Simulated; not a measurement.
# BH2O (doublet): PBE, BLYP, r2SCAN, B97M-V, PBE0, B3LYP, wB97M-V, B2PLYP over vertical spin and charge gaps, def2-QZVPP, part 2 of 3

Gaussian basis; def2-QZVPP, all electrons in the functionals, frozen cores in the correlation of double hybrids and RPA.

**14. B97M-V, charge 0, doublet**

Input file in.yaml:

```yaml
crystal:
  periodic: [false, false, false]
  atoms:
    - {symbol: B, position_ang: [0.000000, -0.238444, 0.741561]}
    - {symbol: O, position_ang: [0.000000, 0.160716, -0.530327]}
    - {symbol: H, position_ang: [0.000000, 0.558957, 1.639208]}
    - {symbol: H, position_ang: [0.000000, -0.552553, -1.174989]}
basis:
  gaussian: {orbitals: "def2-QZVPP.json"}
magnetization: {spin_polarized: true, initial_magnetization: 1}
hamiltonian: {xc: {name: B97M-V}}
```

On the command line:

```
> dft run in.yaml --threads 1 --pin off --events-out ev --progress --plain --max-ram 2393MiB
```

The program printed, cut to the lines that bear on the results:

```text
Functional definition: B97M-V
  name "B97M-V"
  cite "Mardirossian & Head-Gordon, J. Chem. Phys. 142, 074111 (2015) doi:10.1063/1.4907719"
  cite "Becke, J. Chem. Phys. 107, 8554 (1997) doi:10.1063/1.475007"
  cite "Vydrov & Van Voorhis, J. Chem. Phys. 133, 244103 (2010) doi:10.1063/1.3521275"
  # Of w^i u^j: cxij and so on, Table III.
[...]
  gx(w, u) = cx00 + cx01*u + cx02*u^2 + (cx10 + cx11*u)*w
[...]
  gos(w, u) = cos00 + cos01*u + cos03*u^3 + cos10*w + cos32*w^3*u^2
[...]
      + integral(e_c_pw_mod_opposite_spin*gos(b97_w_opposite, b97_u_opposite)) + vv10(b, c)
503 factors; their error is unknown
[...]
mean field -2755.63743422 eV, -101.2678078693 hartree, gradient 8.7e-5 eV, S^2 0.752897; 0 other end points of the search recorded, 0 dependent functions left out
reference -2755.63749748 eV, -101.2678101944 hartree; 8, 7 occupied and 166, 167 virtual orbitals, 503 factors
Total energy: -2755.63749748 eV, -101.2678101944 hartree
```

Run time: 7 s. Hardware: 1 thread of Arm Neoverse V2, shared host; peak memory 0.28 GiB.

From the report: ⟨S²⟩ of the determinant 0.753 (pure doublet: 0.75).

**15. B97M-V, charge 0, quartet**

in.yaml: that of step 14 with these lines changed.

```diff
@@ -9,3 +9,3 @@
   gaussian: {orbitals: "def2-QZVPP.json"}
-magnetization: {spin_polarized: true, initial_magnetization: 1}
+magnetization: {spin_polarized: true, initial_magnetization: 3}
 hamiltonian: {xc: {name: B97M-V}}
```

The command is unchanged.

The program printed, cut to the lines that bear on the results:

```text
Functional definition: B97M-V
  name "B97M-V"
  cite "Mardirossian & Head-Gordon, J. Chem. Phys. 142, 074111 (2015) doi:10.1063/1.4907719"
  cite "Becke, J. Chem. Phys. 107, 8554 (1997) doi:10.1063/1.475007"
  cite "Vydrov & Van Voorhis, J. Chem. Phys. 133, 244103 (2010) doi:10.1063/1.3521275"
  # Of w^i u^j: cxij and so on, Table III.
[...]
  gx(w, u) = cx00 + cx01*u + cx02*u^2 + (cx10 + cx11*u)*w
[...]
  gos(w, u) = cos00 + cos01*u + cos03*u^3 + cos10*w + cos32*w^3*u^2
[...]
      + integral(e_c_pw_mod_opposite_spin*gos(b97_w_opposite, b97_u_opposite)) + vv10(b, c)
503 factors; their error is unknown
[...]
mean field -2748.03132811 eV, -100.9882886253 hartree, gradient 1.8e-5 eV, S^2 3.755485; 15 other end points of the search recorded, 0 dependent functions left out
reference -2748.03139378 eV, -100.9882910389 hartree; 9, 6 occupied and 165, 168 virtual orbitals, 503 factors
Total energy: -2748.03139378 eV, -100.9882910389 hartree
```

Wall time 49 s (1 thread of Arm Neoverse V2, shared host); peak memory 0.35 GiB.

From the report: ⟨S²⟩ of the determinant 3.755 (pure quartet: 3.75).

From charge 0, doublet: +7.606 eV.

**16. B97M-V, charge 1, singlet**

in.yaml: that of step 15 with these lines changed.

```diff
@@ -9,3 +9,3 @@
   gaussian: {orbitals: "def2-QZVPP.json"}
-magnetization: {spin_polarized: true, initial_magnetization: 3}
+total_charge: 1
 hamiltonian: {xc: {name: B97M-V}}
```

Launched as before.

The program printed, cut to the lines that bear on the results:

```text
Functional definition: B97M-V
  name "B97M-V"
  cite "Mardirossian & Head-Gordon, J. Chem. Phys. 142, 074111 (2015) doi:10.1063/1.4907719"
  cite "Becke, J. Chem. Phys. 107, 8554 (1997) doi:10.1063/1.475007"
  cite "Vydrov & Van Voorhis, J. Chem. Phys. 133, 244103 (2010) doi:10.1063/1.3521275"
  # Of w^i u^j: cxij and so on, Table III.
[...]
  gx(w, u) = cx00 + cx01*u + cx02*u^2 + (cx10 + cx11*u)*w
[...]
  gos(w, u) = cos00 + cos01*u + cos03*u^3 + cos10*w + cos32*w^3*u^2
[...]
      + integral(e_c_pw_mod_opposite_spin*gos(b97_w_opposite, b97_u_opposite)) + vv10(b, c)
503 factors; their error is unknown
[...]
mean field -2747.27508767 eV, -100.9604973020 hartree, gradient 3.9e-5 eV, S^2 0.000000; 0 other end points of the search recorded, 0 dependent functions left out
reference -2747.27512726 eV, -100.9604987569 hartree; 7, 7 occupied and 167, 167 virtual orbitals, 503 factors
Total energy: -2747.27512726 eV, -100.9604987569 hartree
```

Run time: 5.5 s. Hardware: 1 thread of Arm Neoverse V2, shared host.

From charge 0, doublet: +8.362 eV.

**17. B97M-V, charge 1, triplet**

in.yaml: that of step 16 with these lines changed.

```diff
@@ -10,2 +10,3 @@
 total_charge: 1
+magnetization: {spin_polarized: true, initial_magnetization: 2}
 hamiltonian: {xc: {name: B97M-V}}
```

Launched as before.

The program printed, cut to the lines that bear on the results:

```text
Functional definition: B97M-V
  name "B97M-V"
  cite "Mardirossian & Head-Gordon, J. Chem. Phys. 142, 074111 (2015) doi:10.1063/1.4907719"
  cite "Becke, J. Chem. Phys. 107, 8554 (1997) doi:10.1063/1.475007"
  cite "Vydrov & Van Voorhis, J. Chem. Phys. 133, 244103 (2010) doi:10.1063/1.3521275"
  # Of w^i u^j: cxij and so on, Table III.
[...]
  gx(w, u) = cx00 + cx01*u + cx02*u^2 + (cx10 + cx11*u)*w
[...]
  gos(w, u) = cos00 + cos01*u + cos03*u^3 + cos10*w + cos32*w^3*u^2
[...]
      + integral(e_c_pw_mod_opposite_spin*gos(b97_w_opposite, b97_u_opposite)) + vv10(b, c)
503 factors; their error is unknown
[...]
mean field -2741.73723753 eV, -100.7569850630 hartree, gradient 2.5e-5 eV, S^2 2.008887; 16 other end points of the search recorded, 0 dependent functions left out
reference -2741.73728662 eV, -100.7569868670 hartree; 8, 6 occupied and 166, 168 virtual orbitals, 503 factors
Total energy: -2741.73728662 eV, -100.7569868670 hartree
```

Wall time 75 s (1 thread of Arm Neoverse V2, shared host); peak memory 0.36 GiB.

From the report: ⟨S²⟩ of the determinant 2.009 (pure triplet: 2.00).

From charge 0, doublet: +13.900 eV.

**18. PBE0, charge 0, doublet**

in.yaml: that of step 17 with these lines changed.

```diff
@@ -9,4 +9,4 @@
   gaussian: {orbitals: "def2-QZVPP.json"}
-total_charge: 1
-magnetization: {spin_polarized: true, initial_magnetization: 2}
-hamiltonian: {xc: {name: B97M-V}}
+magnetization: {spin_polarized: true, initial_magnetization: 1}
+hamiltonian: {xc: {name: PBE0}}
+output: {orbitals: {seedname: orbitals}}
```

Launched as before.

The program printed, cut to the lines that bear on the results:

```text
Functional definition: PBE0
  name "PBE0"
  cite "Adamo & Barone, J. Chem. Phys. 110, 6158 (1999) doi:10.1063/1.478522"
  cite "Perdew, Burke & Ernzerhof, Phys. Rev. Lett. 77, 3865 (1996) doi:10.1103/PhysRevLett.77.3865"
  parent pbe
[...]
503 factors; their error is unknown
[...]
mean field -2752.86161907 eV, -101.1657985442 hartree, gradient 1.5e-5 eV, S^2 0.752257; 0 other end points of the search recorded, 0 dependent functions left out
reference -2752.86165099 eV, -101.1657997173 hartree; 8, 7 occupied and 166, 167 virtual orbitals, 503 factors
Total energy: -2752.86165099 eV, -101.1657997173 hartree
```

Run time: 2.5 s. Hardware: 1 thread of Arm Neoverse V2, shared host.

From the report: ⟨S²⟩ of the determinant 0.752 (pure doublet: 0.75).

**19. PBE0, charge 0, quartet**

in.yaml: that of step 18 with these lines changed.

```diff
@@ -9,3 +9,3 @@
   gaussian: {orbitals: "def2-QZVPP.json"}
-magnetization: {spin_polarized: true, initial_magnetization: 1}
+magnetization: {spin_polarized: true, initial_magnetization: 3}
 hamiltonian: {xc: {name: PBE0}}
```

Launched as before.

The program printed, cut to the lines that bear on the results:

```text
Functional definition: PBE0
  name "PBE0"
  cite "Adamo & Barone, J. Chem. Phys. 110, 6158 (1999) doi:10.1063/1.478522"
  cite "Perdew, Burke & Ernzerhof, Phys. Rev. Lett. 77, 3865 (1996) doi:10.1103/PhysRevLett.77.3865"
  parent pbe
[...]
503 factors; their error is unknown
[...]
mean field -2745.34020445 eV, -100.8893916552 hartree, gradient 1.2e-5 eV, S^2 3.754995; 9 other end points of the search recorded, 0 dependent functions left out
reference -2745.34023956 eV, -100.8893929452 hartree; 9, 6 occupied and 165, 168 virtual orbitals, 503 factors
Total energy: -2745.34023956 eV, -100.8893929452 hartree
```

Wall time 14 s (1 thread of Arm Neoverse V2, shared host); peak memory 0.32 GiB.

From the report: ⟨S²⟩ of the determinant 3.755 (pure quartet: 3.75).

From charge 0, doublet: +7.521 eV.

**20. PBE0, charge 1, singlet**

in.yaml: that of step 19 with these lines changed.

```diff
@@ -9,3 +9,3 @@
   gaussian: {orbitals: "def2-QZVPP.json"}
-magnetization: {spin_polarized: true, initial_magnetization: 3}
+total_charge: 1
 hamiltonian: {xc: {name: PBE0}}
```

Same command.

The program printed, cut to the lines that bear on the results:

```text
Functional definition: PBE0
  name "PBE0"
  cite "Adamo & Barone, J. Chem. Phys. 110, 6158 (1999) doi:10.1063/1.478522"
  cite "Perdew, Burke & Ernzerhof, Phys. Rev. Lett. 77, 3865 (1996) doi:10.1103/PhysRevLett.77.3865"
  parent pbe
[...]
503 factors; their error is unknown
[...]
mean field -2744.34090857 eV, -100.8526682090 hartree, gradient 8.1e-5 eV, S^2 0.000000; 0 other end points of the search recorded, 0 dependent functions left out
reference -2744.34092888 eV, -100.8526689553 hartree; 7, 7 occupied and 167, 167 virtual orbitals, 503 factors
Total energy: -2744.34092888 eV, -100.8526689553 hartree
```

Run time: 1.4 s. Hardware: 1 thread of Arm Neoverse V2, shared host.

From charge 0, doublet: +8.521 eV.

**21. PBE0, charge 1, triplet**

in.yaml: that of step 20 with these lines changed.

```diff
@@ -10,2 +10,3 @@
 total_charge: 1
+magnetization: {spin_polarized: true, initial_magnetization: 2}
 hamiltonian: {xc: {name: PBE0}}
```

The command is unchanged.

The program printed, cut to the lines that bear on the results:

```text
Functional definition: PBE0
  name "PBE0"
  cite "Adamo & Barone, J. Chem. Phys. 110, 6158 (1999) doi:10.1063/1.478522"
  cite "Perdew, Burke & Ernzerhof, Phys. Rev. Lett. 77, 3865 (1996) doi:10.1103/PhysRevLett.77.3865"
  parent pbe
[...]
503 factors; their error is unknown
[...]
mean field -2738.92375152 eV, -100.6535913590 hartree, gradient 1.1e-5 eV, S^2 2.013016; 6 other end points of the search recorded, 0 dependent functions left out
reference -2738.92377640 eV, -100.6535922733 hartree; 8, 6 occupied and 166, 168 virtual orbitals, 503 factors
Total energy: -2738.92377640 eV, -100.6535922733 hartree
```

It took 12 s on 1 thread of Arm Neoverse V2, shared host; peak memory 0.28 GiB.

From the report: ⟨S²⟩ of the determinant 2.013 (pure triplet: 2.00).

From charge 0, doublet: +13.938 eV.

**22. B3LYP, charge 0, doublet**

in.yaml: that of step 21 with these lines changed.

```diff
@@ -9,5 +9,3 @@
   gaussian: {orbitals: "def2-QZVPP.json"}
-total_charge: 1
-magnetization: {spin_polarized: true, initial_magnetization: 2}
-hamiltonian: {xc: {name: PBE0}}
-output: {orbitals: {seedname: orbitals}}
+magnetization: {spin_polarized: true, initial_magnetization: 1}
+hamiltonian: {xc: {name: B3LYP}}
```

The command is unchanged.

The program printed, cut to the lines that bear on the results:

```text
Functional definition: B3LYP
  name "B3LYP"
  cite "Stephens, Devlin, Chabalowski & Frisch, J. Phys. Chem. 98, 11623 (1994) doi:10.1021/j100096a001"
  cite "Becke, Phys. Rev. A 38, 3098 (1988) doi:10.1103/PhysRevA.38.3098"
  cite "Lee, Yang & Parr, Phys. Rev. B 37, 785 (1988) doi:10.1103/PhysRevB.37.785"
  cite "Vosko, Wilk & Nusair, Can. J. Phys. 58, 1200 (1980) doi:10.1139/p80-159"
[...]
503 factors; their error is unknown
[...]
mean field -2756.33461583 eV, -101.2934288210 hartree, gradient 1.0e-5 eV, S^2 0.751787; 0 other end points of the search recorded, 0 dependent functions left out
reference -2756.33482574 eV, -101.2934365353 hartree; 8, 7 occupied and 166, 167 virtual orbitals, 503 factors
Total energy: -2756.33482574 eV, -101.2934365353 hartree
```

Wall time 3 s (1 thread of Arm Neoverse V2, shared host).

From the report: ⟨S²⟩ of the determinant 0.752 (pure doublet: 0.75).

**23. B3LYP, charge 0, quartet**

in.yaml: that of step 22 with these lines changed.

```diff
@@ -9,3 +9,3 @@
   gaussian: {orbitals: "def2-QZVPP.json"}
-magnetization: {spin_polarized: true, initial_magnetization: 1}
+magnetization: {spin_polarized: true, initial_magnetization: 3}
 hamiltonian: {xc: {name: B3LYP}}
```

The command is unchanged.

The program printed, cut to the lines that bear on the results:

```text
Functional definition: B3LYP
  name "B3LYP"
  cite "Stephens, Devlin, Chabalowski & Frisch, J. Phys. Chem. 98, 11623 (1994) doi:10.1021/j100096a001"
  cite "Becke, Phys. Rev. A 38, 3098 (1988) doi:10.1103/PhysRevA.38.3098"
  cite "Lee, Yang & Parr, Phys. Rev. B 37, 785 (1988) doi:10.1103/PhysRevB.37.785"
  cite "Vosko, Wilk & Nusair, Can. J. Phys. 58, 1200 (1980) doi:10.1139/p80-159"
[...]
503 factors; their error is unknown
[...]
mean field -2748.67932333 eV, -101.0121020106 hartree, gradient 1.2e-5 eV, S^2 3.754848; 13 other end points of the search recorded, 0 dependent functions left out
reference -2748.67953263 eV, -101.0121097022 hartree; 9, 6 occupied and 165, 168 virtual orbitals, 503 factors
Total energy: -2748.67953263 eV, -101.0121097022 hartree
```

It took 18 s on 1 thread of Arm Neoverse V2, shared host; peak memory 0.27 GiB.

From the report: ⟨S²⟩ of the determinant 3.755 (pure quartet: 3.75).

From charge 0, doublet: +7.655 eV.

**24. B3LYP, charge 1, singlet**

in.yaml: that of step 23 with these lines changed.

```diff
@@ -9,3 +9,3 @@
   gaussian: {orbitals: "def2-QZVPP.json"}
-magnetization: {spin_polarized: true, initial_magnetization: 3}
+total_charge: 1
 hamiltonian: {xc: {name: B3LYP}}
```

The command is unchanged.

The program printed, cut to the lines that bear on the results:

```text
Functional definition: B3LYP
  name "B3LYP"
  cite "Stephens, Devlin, Chabalowski & Frisch, J. Phys. Chem. 98, 11623 (1994) doi:10.1021/j100096a001"
  cite "Becke, Phys. Rev. A 38, 3098 (1988) doi:10.1103/PhysRevA.38.3098"
  cite "Lee, Yang & Parr, Phys. Rev. B 37, 785 (1988) doi:10.1103/PhysRevB.37.785"
  cite "Vosko, Wilk & Nusair, Can. J. Phys. 58, 1200 (1980) doi:10.1139/p80-159"
[...]
503 factors; their error is unknown
[...]
mean field -2747.81272015 eV, -100.9802549310 hartree, gradient 1.0e-5 eV, S^2 0.000000; 0 other end points of the search recorded, 0 dependent functions left out
reference -2747.81288699 eV, -100.9802610624 hartree; 7, 7 occupied and 167, 167 virtual orbitals, 503 factors
Total energy: -2747.81288699 eV, -100.9802610624 hartree
```

Run time: 1.6 s. Hardware: 1 thread of Arm Neoverse V2, shared host.

From charge 0, doublet: +8.522 eV.

**25. B3LYP, charge 1, triplet**

in.yaml: that of step 24 with these lines changed.

```diff
@@ -10,2 +10,3 @@
 total_charge: 1
+magnetization: {spin_polarized: true, initial_magnetization: 2}
 hamiltonian: {xc: {name: B3LYP}}
```

Launched as before.

The program printed, cut to the lines that bear on the results:

```text
Functional definition: B3LYP
  name "B3LYP"
  cite "Stephens, Devlin, Chabalowski & Frisch, J. Phys. Chem. 98, 11623 (1994) doi:10.1021/j100096a001"
  cite "Becke, Phys. Rev. A 38, 3098 (1988) doi:10.1103/PhysRevA.38.3098"
  cite "Lee, Yang & Parr, Phys. Rev. B 37, 785 (1988) doi:10.1103/PhysRevB.37.785"
  cite "Vosko, Wilk & Nusair, Can. J. Phys. 58, 1200 (1980) doi:10.1139/p80-159"
[...]
503 factors; their error is unknown
[...]
mean field -2742.33596567 eV, -100.7789879162 hartree, gradient 8.8e-6 eV, S^2 2.010498; 8 other end points of the search recorded, 0 dependent functions left out
reference -2742.33614150 eV, -100.7789943778 hartree; 8, 6 occupied and 166, 168 virtual orbitals, 503 factors
Total energy: -2742.33614150 eV, -100.7789943778 hartree
```

Wall time 13 s (1 thread of Arm Neoverse V2, shared host).

From the report: ⟨S²⟩ of the determinant 2.010 (pure triplet: 2.00).

From charge 0, doublet: +13.999 eV.

[end of part 2 of 3]
